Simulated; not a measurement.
2H MoS₂: properties by level of theory

Reference values: lattice constant a 3.16 Å (measured, 300 K, not corrected to a static lattice; as tabulated in arXiv:1605.07067); lattice parameter c 12.294 Å (measured, 300 K, not corrected to a static lattice; as tabulated in arXiv:1605.07067); band gap 1.23 eV (measured, room temperature, no zero-point or thermal correction, bulk 2H, our sources range from 1.23 to 1.29; as tabulated in Bastos et al. (2019), arXiv:1903.08112).

| level (code) | equilibrium lattice constant a (Å) | lattice parameter c (Å) | cohesive energy (eV/atom) | band gap (eV) |
|---|---|---|---|---|
| PBEsol | 3.141 | 12.578 | 5.60 | 0.97 |
| RPBE | 3.210 | 16.415 | 4.57 | 0.89 |
| r²SCAN | 3.184 | 12.986 | 4.82 | 1.16 |

Differences from the reference values (errors of the level alone only where the reference is corrected to a static lattice):

```json
[
 {"level": "PBEsol", "lattice constant a (%)": "-0.60", "lattice parameter c (%)": "+2.31", "band gap (eV)": "-0.26"},
 {"level": "RPBE", "lattice constant a (%)": "+1.58", "lattice parameter c (%)": "+34", "band gap (eV)": "-0.34"},
 {"level": "r²SCAN", "lattice constant a (%)": "+0.76", "lattice parameter c (%)": "+5.63", "band gap (eV)": "-0.07"}
]
```

Nearest: lattice constant a, not ranked (reference at room or unstated temperature); lattice parameter c, not ranked (reference at room or unstated temperature); band gap, r²SCAN.

Computed values are for a static lattice. Levels without +SOC have no spin–orbit coupling; where heavier elements are present it shifts gaps, mostly down, and can invert bands. The crystal itself was run without spin with PBEsol, RPBE, r²SCAN; a magnetic state was not tried in these runs. PBEsol, r²SCAN: the cell comes from a level without a dispersion term, which matters for the spacing of layers, chains or molecules. r²SCAN: for a layered or molecular solid the relaxed cell lies over 5 % above the published volume, where the minimum can be shallow. Values are at the level's own relaxed cell, except RPBE's band gap, which is at the measured cell; the gaps therefore differ by cell as well as by functional. RPBE hardly binds the layers, so its c is only loosely determined. Cutoffs differ between the levels. The program's density-functional and Hartree–Fock values are scalar-relativistic unless marked +SOC, with PAW data made under PBE.

Caveats: for a layered or molecular solid the relaxed cell lies over 5 % above the published volume, where the minimum can be shallow (RPBE, r²SCAN); the cell comes from a level without a dispersion term, which matters for the spacing of layers, chains or molecules (PBEsol, RPBE, r²SCAN). The program's density-functional and Hartree–Fock values are scalar-relativistic unless marked +SOC, with PAW data made under PBE.

Differences are worked out from the printed values.

Free atoms are spin-polarised, in the lowest state found; at levels without +SOC their spin–orbit coupling is left out.

Computed values are for the static lattice.

The program is an electronic-structure code.
